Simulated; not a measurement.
# ZnF2: inputs that go wrong

3 inputs were typed for ZnF2. Each is run as it stands; the log then has to tell whether the result can be used.

Method: the settings change from run to run; program: unnamed code, Gaussian basis.

### Step 1. The molecule

The structure was relaxed beforehand with PBE-D4 in a triple-zeta def2 set.

3 atoms, charge 0, spin multiplicity 1.

Atoms are counted from 1 here; the program's logs count them from 0.

Bond lengths: Zn1–F2 1.745 Å, Zn1–F3 1.745 Å. Angles: F2–Zn1–F3 179.9°.

### Step 2. Try 1

File in.yaml:

```yaml
crystal:
  periodic: [false, false, false]
  atoms:
    - {symbol: Zn, position_ang: [-0.000844, -0.000488, -0.000014]}
    - {symbol: F, position_ang: [-0.017379, -0.021816, 1.744498]}
    - {symbol: F, position_ang: [0.018223, 0.022294, -1.744484]}
basis:
  gaussian: {orbitals: STO-3G, fitting: {mean_field: cc-pVTZ-jkfit}}
total_charge: 1
magnetization: {spin_polarized: true, initial_magnetization: 1}
hamiltonian: {xc: {name: LC-wPBE}}
output: {forces: true}
```

Started as:

```bash
> dft run in.yaml --threads 4 --pin off --events-out ev --progress --plain --max-ram 3916MiB
```

The log of the run:

```text
Functional definition: LC-wPBE
  name "LC-wPBE"
  cite "Vydrov & Scuseria, J. Chem. Phys. 125, 234109 (2006) doi:10.1063/1.2409292"
  cite "Heyd & Scuseria, J. Chem. Phys. 120, 7274 (2004) doi:10.1063/1.1668634"
  cite "Ernzerhof & Perdew, J. Chem. Phys. 109, 3313 (1998) doi:10.1063/1.476928"
  cite "Perdew, Burke & Ernzerhof, Phys. Rev. Lett. 77, 3865 (1996) doi:10.1103/PhysRevLett.77.3865"
  parent pbe
  parameter omega = 0.4/bohr
  exchange = pbe_x_sr(omega) + exact_x_lr(omega)
  correlation = pbe_c
Error: <dir> the basis set cc-pVTZ-JKFIT has no functions for Zn
```

Run time: 0.1 s. Hardware: 4 threads of Arm Neoverse V2, shared host.

What is wrong: The program refused the input. The fitting set named has no entry for an element of this molecule. Cure: leave the fitting key out, or name a set that covers all elements and suits the basis. The input also asks for charge 1 and multiplicity 2, not those of the species named; set them back first.

### Step 3. Try 2

File in.yaml:

```yaml
crystal:
  periodic: [false, false, false]
  atoms:
    - {symbol: Zn, position_ang: [-0.000844, -0.000488, -0.000014]}
    - {symbol: F, position_ang: [-0.017379, -0.021816, 1.744498]}
    - {symbol: F, position_ang: [0.018223, 0.022294, -1.744484]}
basis:
  gaussian: {orbitals: def2-SVPD}
hamiltonian: {xc: {name: M06-2X}, dispersion: d4}
scf: {lower_state_search: off}
output: {forces: true}
```

Same command.

The log of the run:

```text
Error: YAML parse error: error: line 9 column 19: hamiltonian.xc: no functional is named "M06-2X"; the names, which are not case-sensitive, are SVWN5, SPW92, PBE, PBE0, PBEsol, revPBE, revPBE0, RPBE, rPW86-PBE, HSE06, wPBEh, LC-wPBE, HISS, HF, BLYP, B3LYP, B3LYP5, BHLYP, CAM-B3LYP, r2SCAN, r2SCANh, r2SCAN0, r2SCAN50, B97, wB97, wB97X, wB97X-V, B97M-V, wB97M-V, B2PLYP, B2GP-PLYP, PBE0-DH, PBE-QIDH
  --> <input>:9:19
   |
 7 | basis:
 8 |   gaussian: {orbitals: def2-SVPD}
 9 | hamiltonian: {xc: {name: M06-2X}, dispersion: d4}
   |                   ^ hamiltonian.xc: no functional is named "M06-2X"; the names, which are not case-sensitive, are SVWN5, SPW92, PBE, PBE0, PBEsol, revPBE, revPBE0, RPBE, rPW86-PBE, HSE06, wPBEh, LC-wPBE, HISS, HF, BLYP, B3LYP, B3LYP5, BHLYP, CAM-B3LYP, r2SCAN, r2SCANh, r2SCAN0, r2SCAN50, B97, wB97, wB97X, wB97X-V, B97M-V, wB97M-V, B2PLYP, B2GP-PLYP, PBE0-DH, PBE-QIDH
10 | scf: {lower_state_search: off}
11 | output: {forces: true}
   |
```

It took 0.05 s on 4 threads of Arm Neoverse V2, shared host.

**Diagnosis.** The program refused the input. The method's name isn't one that the program takes here. To mend it, name a functional that the program knows.

### Step 4. Try 3

File in.yaml:

```yaml
crystal:
  periodic: [false, false, false]
  atoms:
    - {symbol: Zn, position_ang: [-0.000844, -0.000488, -0.000014]}
    - {symbol: F, position_ang: [-0.017379, -0.021816, 1.744498]}
    - {symbol: F, position_ang: [0.018223, 0.022294, -1.744484]}
basis:
  gaussian: {orbitals: def2-TZVPPP}
magnetization: {spin_polarized: true, initial_magnetization: 0}
hamiltonian: {xc: {name: PBE}, pseudopotentials: {relativity: none}}
correlation: {method: rpa}
scf: {omitted_lower_state_checks: [starts]}
```

The command is unchanged.

The log of the run:

```text
Error: <dir> can't be read: No such file or directory (os error 2)
```

It took 0.05 s on 4 threads of Arm Neoverse V2, shared host.

**Diagnosis.** Nothing was computed: the input was turned down at the start. It says: «<dir> can't be read: No such file or directory (os error 2)» The program finds no basis under the name given. The cure: name a listed orbital basis.

### Step 5. Summary

| try | level | ended | cause | time |
| --- | --- | --- | --- | --- |
| 1 | LC-wPBE/STO-3G | refused | the fitting set named has no entry for an element of this molecule | 0.1 s |
| 2 | M06-2X/def2-SVPD | refused | the method's name isn't one that the program takes here | 0.05 s |
| 3 | RPA/def2-TZVPPP | refused | the program finds no basis under the name given | 0.05 s |

In words: 3 refused. A refusal costs next to no computing time.
